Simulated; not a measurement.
In DFT-PBE+D3(BJ) with PAW potentials, Nb in the bcc (W type) structure (Im-3m) relaxes to a = 3.267 Å.

Electronic character: metallic (no gap).

Measured, for comparison: a (Å) 3.294 [static lattice; 0 K; as given in Daniel Mejia-Rodriguez, S. B. Trickey, Physical review. B. (2018), arXiv:1807.09216] against 3.267. The calculation is for a static lattice.

The cell was relaxed with PBE+D3(BJ) under the symmetry of its start. No spin polarisation was allowed. The pairwise dispersion correction was not fitted to metals. Spin–orbit coupling is left out wherever it is not named.

Potentials: the earlier of the program's two PAW sets.
